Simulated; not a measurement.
**CHB (triplet): correlated methods under varied settings at a displaced geometry (v2)**

Aim: run CHB (triplet) at one geometry under a spread of methods and options, and see what each costs and gives.

Computed with an electronic-structure code, Gaussian basis. Level: the settings change from run to run.

25 further runs of the same task are left out: 1 for a mislabelled method, 7 that didn't finish, 17 set aside as unsound or not needed.

### 1 The geometry

The geometry is a PBE0/def2-TZVP stationary point (not a proven minimum) with its atoms shifted at random (size 0.100 Å).

3 atoms, charge 0, spin multiplicity 3.

Atoms are counted from 1 here; the program's logs count them from 0.

Bond lengths: B1–C2 1.447 Å, B1–H3 1.186 Å. Angles: C2–B1–H3 169.2°.

### 2 NEVPT2(4,4)/6-31G

The input, in.yaml:

```yaml
crystal:
  periodic: [false, false, false]
  atoms:
    - {symbol: B, position_ang: [0.084376, 0.005225, 0.085067]}
    - {symbol: C, position_ang: [-0.080498, 0.013599, -1.352259]}
    - {symbol: H, position_ang: [-0.003878, -0.018825, 1.267192]}
basis:
  gaussian: {orbitals: 6-31G}
magnetization: {spin_polarized: false, initial_magnetization: 2}
correlation: {method: sc_nevpt2, electrons: outside_noble_gas, active_space: {window: {electrons: 4, orbitals: 4}}}
output: {forces: true}
```

Started as:

```console
> dft run in.yaml --threads 1 --pin off --events-out ev --progress --plain --max-ram 2393MiB
```

Output:

```text
Functional definition: HF
  name "HF"
  cite "Fock, Z. Phys. 61, 126 (1930) doi:10.1007/BF01340294"
  parent pbe
  exchange = exact_x
  correlation = 0
285 factors; integrals over basis functions are off by at most 2.3e-4 eV
mean field evaluation 1: about -1711.3533 eV, gradient 1.2e1 eV
mean field evaluation 2: about -1711.3565 eV, gradient 1.2e1 eV
mean field evaluation 4: about -1712.0461 eV, gradient 2.0e0 eV
mean field evaluation 8: about -1712.0753 eV, gradient 1.7e-2 eV
mean field evaluation 16: about -1711.7917 eV, gradient 9.2e-1 eV
mean field evaluation 32: about -1711.7224 eV, gradient 3.2e-1 eV
mean field evaluation 64: about -1711.7158 eV, gradient 1.8e-1 eV
mean field -1712.07531894 eV, -62.9176074848 hartree, gradient 2.2e-6 eV, S^2 2.000000; 8 other end points of the search recorded, 0 dependent functions left out
reference -1712.07531894 eV, -62.9176074848 hartree; 7, 5 occupied and 13, 15 virtual orbitals, 285 factors
state -1712.78760796 eV, -62.9437836232 hartree
state -1712.78760796 eV, -62.9437836232 hartree; corrected -1714.89190228 eV, -63.0211150134 hartree
the calculation of the forces begins
Total energy: -1714.89190228 eV, -63.0211150134 hartree
Atom 0 at     0.084376     0.005225     0.085067 Å, force    -0.098546     0.022905    -2.083382 eV/Å
Atom 1 at    -0.080498     0.013599    -1.352259 Å, force     0.184399    -0.020718     2.384024 eV/Å
Atom 2 at    -0.003878    -0.018825     1.267192 Å, force    -0.085854    -0.002187    -0.300642 eV/Å
Dipole moment:     0.038427     0.000721     0.152184 e Å
```

Run time: 0.39 s. Hardware: 1 thread of Arm Neoverse V1, shared host.

From the report: 18 determinants; active occupations 1.85, 1.00, 1.00, 0.15.

### 3 NEVPT2(4,4)/6-31G

Changes to in.yaml since step 2:

```diff
@@ -9,3 +9,5 @@
 magnetization: {spin_polarized: false, initial_magnetization: 2}
-correlation: {method: sc_nevpt2, electrons: outside_noble_gas, active_space: {window: {electrons: 4, orbitals: 4}}}
+hamiltonian: {pseudopotentials: {relativity: none}}
+correlation: {method: sc_nevpt2, electrons: valence, active_space: {window: {electrons: 4, orbitals: 4}}}
+scf: {lower_state_search: off}
 output: {forces: true}
```

Launched as before.

Output, cut to the lines that bear on the results:

```text
Functional definition: HF
  name "HF"
  cite "Fock, Z. Phys. 61, 126 (1930) doi:10.1007/BF01340294"
  parent pbe
[...]
285 factors; integrals over basis functions are off by at most 2.3e-4 eV
[...]
mean field -1712.07531894 eV, -62.9176074848 hartree, gradient 2.2e-6 eV, S^2 2.000000; 0 other end points of the search recorded, 0 dependent functions left out
reference -1712.07531894 eV, -62.9176074848 hartree; 7, 5 occupied and 13, 15 virtual orbitals, 285 factors
state -1712.78760796 eV, -62.9437836232 hartree
state -1712.78760796 eV, -62.9437836232 hartree; corrected -1714.89190228 eV, -63.0211150133 hartree
[...]
Total energy: -1714.89190228 eV, -63.0211150133 hartree
Atom 0 at     0.084376     0.005225     0.085067 Å, force    -0.098546     0.022905    -2.083382 eV/Å
Atom 1 at    -0.080498     0.013599    -1.352259 Å, force     0.184399    -0.020718     2.384024 eV/Å
Atom 2 at    -0.003878    -0.018825     1.267192 Å, force    -0.085854    -0.002187    -0.300642 eV/Å
Dipole moment:     0.038427     0.000721     0.152184 e Å
Checks for a lower state left out: stability, starts, cluster_reference, orbital_swaps, neighbouring_geometries, increment
```

It took 0.21 s on 1 thread of Arm Neoverse V1, shared host.

From the report: 18 determinants; active occupations 1.85, 1.00, 1.00, 0.15.

### 4 CCSD on UHF/6-31G

The input, in.yaml:

```yaml
crystal:
  periodic: [false, false, false]
  atoms:
    - {symbol: B, position_ang: [0.084376, 0.005225, 0.085067]}
    - {symbol: C, position_ang: [-0.080498, 0.013599, -1.352259]}
    - {symbol: H, position_ang: [-0.003878, -0.018825, 1.267192]}
basis:
  gaussian: {orbitals: 6-31G}
magnetization: {spin_polarized: true, initial_magnetization: 2}
correlation: {method: ccsd, electrons: outside_noble_gas}
accuracy: high
```

Same command.

Output, cut to the lines that bear on the results:

```text
Functional definition: HF
  name "HF"
  cite "Fock, Z. Phys. 61, 126 (1930) doi:10.1007/BF01340294"
  parent pbe
[...]
466 factors; integrals over basis functions are off by at most 2.8e-9 eV
[...]
mean field -1712.26350763 eV, -62.9245232915 hartree, gradient 3.1e-8 eV, S^2 2.423252; 15 other end points of the search recorded, 0 dependent functions left out
determinant -1712.26350763 eV, -62.9245232915 hartree, with singles and doubles -1715.42624911 eV, -63.0407518972 hartree
determinant -1712.21103211 eV, -62.9225948519 hartree, with singles and doubles -1715.39054687 eV, -63.0394398640 hartree
determinant -1712.16095226 eV, -62.9207544511 hartree, with singles and doubles -1715.34942959 eV, -63.0379288318 hartree
determinant -1711.92315251 eV, -62.9120154714 hartree, with singles and doubles -1715.43497179 eV, -63.0410724499 hartree
[...]
determinant -1712.26350763 eV, -62.9245232915 hartree, with singles and doubles -1715.46023751 eV, -63.0420009476 hartree
determinant -1712.21103211 eV, -62.9225948519 hartree, with singles and doubles -1715.40693237 eV, -63.0400420201 hartree
determinant -1712.16095226 eV, -62.9207544511 hartree, with singles and doubles -1715.42110127 eV, -63.0405627175 hartree
determinant -1711.92315251 eV, -62.9120154714 hartree, with singles and doubles -1715.44606902 eV, -63.0414802655 hartree
2 core orbitals not correlated: weight in the atoms' cores, before any rotation towards them, 1.000 or more for the frozen orbitals, at most 0.000 for the correlated occupied ones
reference -1712.26350763 eV, -62.9245232915 hartree; 5, 3 occupied and 13, 15 virtual orbitals, 466 factors
second order -2.17818768 eV of doubles, -0.00000000 eV of singles
cycle   1  -3.19672950 eV  change    3.7e-7 eV  update   2.9e-6
[...]
cycle  20  -3.19673786 eV  change  -2.5e-10 eV  update  1.5e-10
Total energy: -1715.46024549 eV, -63.0420012412 hartree
```

Run time: 1.7 s. Hardware: 1 thread of Arm Neoverse V1, shared host.

From the report: ⟨S²⟩ of the determinant 2.423 (pure triplet: 2.00); correlation -3.1967 eV; T1 0.094; largest double amplitude 0.16.

### 5 MRCISD+Q(4,6)/6-31G

Changes to in.yaml since step 4:

```diff
@@ -8,4 +8,4 @@
   gaussian: {orbitals: 6-31G}
-magnetization: {spin_polarized: true, initial_magnetization: 2}
-correlation: {method: ccsd, electrons: outside_noble_gas}
+magnetization: {spin_polarized: false, initial_magnetization: 2}
+correlation: {method: fic_mrcisd_q, electrons: outside_noble_gas, active_space: {window: {electrons: 4, orbitals: 6}}}
 accuracy: high
```

Same command.

Output, cut to the lines that bear on the results:

```text
Functional definition: HF
  name "HF"
  cite "Fock, Z. Phys. 61, 126 (1930) doi:10.1007/BF01340294"
  parent pbe
[...]
466 factors; integrals over basis functions are off by at most 2.8e-9 eV
[...]
mean field -1712.07536644 eV, -62.9176092302 hartree, gradient 2.4e-8 eV, S^2 2.000000; 8 other end points of the search recorded, 0 dependent functions left out
reference -1712.07536644 eV, -62.9176092302 hartree; 7, 5 occupied and 13, 15 virtual orbitals, 466 factors
state -1713.36249018 eV, -62.9649101553 hartree
contracted CI cycle   1: correlation 0.00000000 eV, 0.0000000000 hartree, residual 1.05e1 eV
contracted CI cycle   2: correlation -2.03327366 eV, -0.0747214290 hartree, residual 2.16e0 eV
contracted CI cycle   3: correlation -2.12987448 eV, -0.0782714435 hartree, residual 6.48e-1 eV
contracted CI cycle   4: correlation -2.13840078 eV, -0.0785847792 hartree, residual 1.91e-1 eV
[...]
contracted CI cycle  10: correlation -2.04457248 eV, -0.0751366529 hartree, residual 1.31e-3 eV
contracted CI cycle  11: correlation -2.04457252 eV, -0.0751366543 hartree, residual 5.41e-4 eV
contracted CI cycle  12: correlation -2.04457253 eV, -0.0751366546 hartree, residual 2.14e-4 eV
contracted CI cycle  13: correlation -2.04457253 eV, -0.0751366546 hartree, residual 7.29e-5 eV
contracted CI cycle  14: correlation -2.04457253 eV, -0.0751366546 hartree, residual 2.50e-5 eV
contracted CI cycle  15: correlation -2.04457253 eV, -0.0751366546 hartree, residual 9.22e-6 eV
contracted CI cycle  16: correlation -2.04457253 eV, -0.0751366546 hartree, residual 3.16e-6 eV
state -1713.29400051 eV, -62.9623932062 hartree; corrected -1715.45084116 eV, -63.0416556382 hartree
state -1713.36249018 eV, -62.9649101553 hartree; corrected -1715.60794360 eV, -63.0474290463 hartree
the orbitals are reached from a further start. From the first start the search ends at -1713.29397416 eV, -62.9623922382 hartree
Total energy: -1715.60794360 eV, -63.0474290463 hartree
```

Wall time 1.7 s (1 thread of Arm Neoverse V1, shared host).

From the report: 112 determinants; active occupations 1.90, 1.00, 0.97, 0.08, 0.03, 0.01.

### 6 CISD/def2-mTZVP

The input, in.yaml:

```yaml
crystal:
  periodic: [false, false, false]
  atoms:
    - {symbol: B, position_ang: [0.084376, 0.005225, 0.085067]}
    - {symbol: C, position_ang: [-0.080498, 0.013599, -1.352259]}
    - {symbol: H, position_ang: [-0.003878, -0.018825, 1.267192]}
basis:
  gaussian: {orbitals: def2-mTZVP}
magnetization: {spin_polarized: false, initial_magnetization: 2}
correlation: {active_space: {ras: {orbitals: [3, 2, 34], electrons: 8, max_holes: 2, max_particles: 2}, fixed_orbitals: true}}
scf: {lower_state_search: light}
```

The command is unchanged.

Output:

```text
Functional definition: HF
  name "HF"
  cite "Fock, Z. Phys. 61, 126 (1930) doi:10.1007/BF01340294"
  parent pbe
  exchange = exact_x
  correlation = 0
387 factors; integrals over basis functions are off by at most 9.3e-4 eV
mean field evaluation 1: about -1712.3863 eV, gradient 1.3e1 eV
mean field evaluation 2: about -1712.3932 eV, gradient 1.3e1 eV
mean field evaluation 4: about -1713.2174 eV, gradient 2.4e0 eV
mean field evaluation 8: about -1713.2505 eV, gradient 1.5e-2 eV
mean field evaluation 16: about -1712.7388 eV, gradient 2.9e0 eV
mean field evaluation 32: about -1712.6500 eV, gradient 2.9e-6 eV
mean field evaluation 64: about -1712.6500 eV, gradient 8.4e-5 eV
mean field -1713.25047785 eV, -62.9607937782 hartree, gradient 2.4e-6 eV, S^2 2.000000; 10 other end points of the search recorded, 0 dependent functions left out
reference -1713.25047785 eV, -62.9607937782 hartree; 7, 5 occupied and 34, 36 virtual orbitals, 387 factors
state -1717.86345547 eV, -63.1303175789 hartree
Total energy: -1717.86345547 eV, -63.1303175789 hartree
```

It took 1.3 s on 1 thread of Arm Neoverse V1, shared host.

From the report: 50,026 determinants.

### 7 NEVPT4(SD)(2,3)/6-31G

The input, in.yaml:

```yaml
crystal:
  periodic: [false, false, false]
  atoms:
    - {symbol: B, position_ang: [0.084376, 0.005225, 0.085067]}
    - {symbol: C, position_ang: [-0.080498, 0.013599, -1.352259]}
    - {symbol: H, position_ang: [-0.003878, -0.018825, 1.267192]}
basis:
  gaussian: {orbitals: 6-31G}
magnetization: {spin_polarized: false, initial_magnetization: 2}
correlation: {method: fic_nevpt4_sd, electrons: outside_noble_gas, active_space: {window: {electrons: 2, orbitals: 3}}}
scf: {lower_state_search: full}
```

The command is unchanged.

Output, cut to the lines that bear on the results:

```text
Functional definition: HF
  name "HF"
  cite "Fock, Z. Phys. 61, 126 (1930) doi:10.1007/BF01340294"
  parent pbe
[...]
285 factors; integrals over basis functions are off by at most 2.3e-4 eV
[...]
mean field -1712.07531894 eV, -62.9176074848 hartree, gradient 2.2e-6 eV, S^2 2.000000; 14 other end points of the search recorded, 0 dependent functions left out
reference -1712.07531894 eV, -62.9176074848 hartree; 7, 5 occupied and 13, 15 virtual orbitals, 285 factors
state -1712.07531894 eV, -62.9176074848 hartree
state -1712.07531894 eV, -62.9176074848 hartree; corrected -1715.29308188 eV, -63.0358580917 hartree
WARN: 1 active orbitals are nearly empty or full. The corrections depend on them more than the energy does, and are more stable in an active space without them
Total energy: -1715.29308188 eV, -63.0358580917 hartree
```

Run time: 0.66 s. Hardware: 1 thread of Arm Neoverse V1, shared host.

From the report: 4 determinants; active occupations 1.00, 1.00, 0.00. The report marks this result as in doubt.

### 8 HF/6-31G

The input, in.yaml:

```yaml
crystal:
  periodic: [false, false, false]
  atoms:
    - {symbol: B, position_ang: [0.084376, 0.005225, 0.085067]}
    - {symbol: C, position_ang: [-0.080498, 0.013599, -1.352259]}
    - {symbol: H, position_ang: [-0.003878, -0.018825, 1.267192]}
basis:
  gaussian: {orbitals: 6-31G, point_charges: [{charge: -1.00, position_ang: [4.361, 0.490, 0.782]}]}
magnetization: {spin_polarized: false, initial_magnetization: 2}
hamiltonian: {xc: hf}
output: {forces: true, orbitals: {seedname: orbitals}}
```

Launched as before.

Output, cut to the lines that bear on the results:

```text
Functional definition: HF
  name "HF"
  cite "Fock, Z. Phys. 61, 126 (1930) doi:10.1007/BF01340294"
  parent pbe
[...]
285 factors; integrals over basis functions are off by at most 2.3e-4 eV
[...]
mean field -1712.31166602 eV, -62.9262930797 hartree, gradient 9.0e-6 eV, S^2 2.000000; 2 other end points of the search recorded, 0 dependent functions left out
[...]
reference -1712.31166602 eV, -62.9262930797 hartree; 7, 5 occupied and 13, 15 virtual orbitals, 285 factors
Total energy: -1712.31166602 eV, -62.9262930797 hartree
Atom 0 at     0.084376     0.005225     0.085067 Å, force    -0.124216    -0.003405     0.584430 eV/Å
Atom 1 at    -0.080498     0.013599    -1.352259 Å, force     0.010410    -0.006746     0.000807 eV/Å
Atom 2 at    -0.003878    -0.018825     1.267192 Å, force     0.250627     0.026757    -0.616037 eV/Å
Dipole moment:     0.184370     0.007173     0.715323 e Å
```

Run time: 0.18 s. Hardware: 1 thread of Arm Neoverse V1, shared host.

### 9 MRCISD+Q(8,6)/6-31G

The input, in.yaml:

```yaml
crystal:
  periodic: [false, false, false]
  atoms:
    - {symbol: B, position_ang: [0.084376, 0.005225, 0.085067]}
    - {symbol: C, position_ang: [-0.080498, 0.013599, -1.352259]}
    - {symbol: H, position_ang: [-0.003878, -0.018825, 1.267192]}
basis:
  gaussian: {orbitals: 6-31G}
magnetization: {spin_polarized: false, initial_magnetization: 2}
correlation: {method: fic_mrcisd_q, electrons: valence, active_space: {window: {electrons: 8, orbitals: 6}}}
```

The command is unchanged.

Output, cut to the lines that bear on the results:

```text
Functional definition: HF
  name "HF"
  cite "Fock, Z. Phys. 61, 126 (1930) doi:10.1007/BF01340294"
  parent pbe
[...]
285 factors; integrals over basis functions are off by at most 2.3e-4 eV
[...]
mean field -1712.07531894 eV, -62.9176074848 hartree, gradient 2.2e-6 eV, S^2 2.000000; 8 other end points of the search recorded, 0 dependent functions left out
reference -1712.07531894 eV, -62.9176074848 hartree; 7, 5 occupied and 13, 15 virtual orbitals, 285 factors
state -1712.89563649 eV, -62.9477535986 hartree
contracted CI cycle   1: correlation 0.00000000 eV, 0.0000000000 hartree, residual 1.13e1 eV
contracted CI cycle   2: correlation -2.33552174 eV, -0.0858288408 hartree, residual 2.62e0 eV
contracted CI cycle   3: correlation -2.48375171 eV, -0.0912761917 hartree, residual 7.17e-1 eV
contracted CI cycle   4: correlation -2.49724686 eV, -0.0917721295 hartree, residual 2.11e-1 eV
contracted CI cycle   5: correlation -2.49843835 eV, -0.0918159160 hartree, residual 6.17e-2 eV
contracted CI cycle   6: correlation -2.49854322 eV, -0.0918197699 hartree, residual 2.01e-2 eV
contracted CI cycle   7: correlation -2.49855229 eV, -0.0918201030 hartree, residual 6.56e-3 eV
contracted CI cycle   8: correlation -2.49855315 eV, -0.0918201348 hartree, residual 1.92e-3 eV
contracted CI cycle   9: correlation -2.49855323 eV, -0.0918201377 hartree, residual 5.07e-4 eV
state -1712.89563649 eV, -62.9477535986 hartree; corrected -1715.55645826 eV, -63.0455369951 hartree
Total energy: -1715.55645826 eV, -63.0455369951 hartree
```

Wall time 0.69 s (1 thread of Arm Neoverse V1, shared host).

From the report: 100 determinants; active occupations 2.00, 2.00, 1.86, 1.00, 1.00, 0.14.

### 10 BCCD on ROHF/def2-SVPD

The input, in.yaml:

```yaml
crystal:
  periodic: [false, false, false]
  atoms:
    - {symbol: B, position_ang: [0.084376, 0.005225, 0.085067]}
    - {symbol: C, position_ang: [-0.080498, 0.013599, -1.352259]}
    - {symbol: H, position_ang: [-0.003878, -0.018825, 1.267192]}
basis:
  gaussian: {orbitals: def2-SVPD}
magnetization: {spin_polarized: false, initial_magnetization: 2}
correlation: {method: bccd, electrons: valence}
scf: {lower_state_search: off}
output: {forces: true}
```

Same command.

Output, cut to the lines that bear on the results:

```text
Functional definition: HF
  name "HF"
  cite "Fock, Z. Phys. 61, 126 (1930) doi:10.1007/BF01340294"
  parent pbe
[...]
482 factors; integrals over basis functions are off by at most 7.9e-4 eV
[...]
mean field -1711.48152486 eV, -62.8957859547 hartree, gradient 2.8e-6 eV, S^2 2.000000; 0 other end points of the search recorded, 0 dependent functions left out
2 core orbitals not correlated: weight in the atoms' cores, before any rotation towards them, 1.000 or more for the frozen orbitals, at most 0.000 for the correlated occupied ones
reference -1711.48152486 eV, -62.8957859547 hartree; 5, 3 occupied and 41, 43 virtual orbitals, 482 factors
second order -4.16197826 eV of doubles, -0.05334649 eV of singles
cycle   1  -4.80944338 eV  change   -5.9e-1 eV  update   6.1e-2
[...]
cycle  23  -5.03117527 eV  change    9.7e-8 eV  update   2.9e-7
[...]
Total energy: -1716.51270012 eV, -63.0806782354 hartree
Atom 0 at     0.084376     0.005225     0.085067 Å, force    -0.174538    -0.019161     0.395298 eV/Å
Atom 1 at    -0.080498     0.013599    -1.352259 Å, force     0.053024     0.010276    -0.424774 eV/Å
Atom 2 at    -0.003878    -0.018825     1.267192 Å, force     0.121514     0.008886     0.029476 eV/Å
Dipole moment:     0.098463    -0.001379     0.610638 e Å
Checks for a lower state left out: starts, cluster_reference, orbital_swaps, neighbouring_geometries, increment
```

Run time: 4.5 s. Hardware: 1 thread of Arm Neoverse V1, shared host.

From the report: correlation -5.0312 eV; largest double amplitude 0.06.

### 11 The runs in one table


| level | correlated | functions | energy (eV) | from FCI (meV) | time |
| --- | --- | --- | --- | --- | --- |
| NEVPT2(4,4)/6-31G | outside noble gas | 20 | -1714.8919 | 737.4 | 0.39 s |
| NEVPT2(4,4)/6-31G | valence | 20 | -1714.8919 |  | 0.21 s |
| CCSD on UHF/6-31G | outside noble gas | 20 | -1715.4602 | 169.0 | 1.7 s |
| MRCISD+Q(4,6)/6-31G | outside noble gas | 20 | -1715.6079 | 21.3 | 1.7 s |
| CISD/def2-mTZVP | outside noble gas | 41 | -1717.8635 |  | 1.3 s |
| NEVPT4(SD)(2,3)/6-31G † | outside noble gas | 20 | -1715.2931 | 336.2 | 0.66 s |
| HF/6-31G (beside a point charge) |  | 20 | -1712.3117 |  | 0.18 s |
| MRCISD+Q(8,6)/6-31G | valence | 20 | -1715.5565 |  | 0.69 s |
| BCCD on ROHF/def2-SVPD | valence | 48 | -1716.5127 |  | 4.5 s |

### 12 Outcome

```
quantity                                     value
    runs                                         9
quickest  HF/6-31G (beside a point charge), 0.18 s
 slowest             BCCD on ROHF/def2-SVPD, 4.5 s
```

What this shows: Total energies in different bases, with other cores or another treatment of relativity can't be set against each other. BCCD on ROHF/def2-SVPD took 25 times as long as HF/6-31G (beside a point charge); the jobs differ in more than the method. Among the correlated runs with a miss given, it spans +21 to +737 meV.
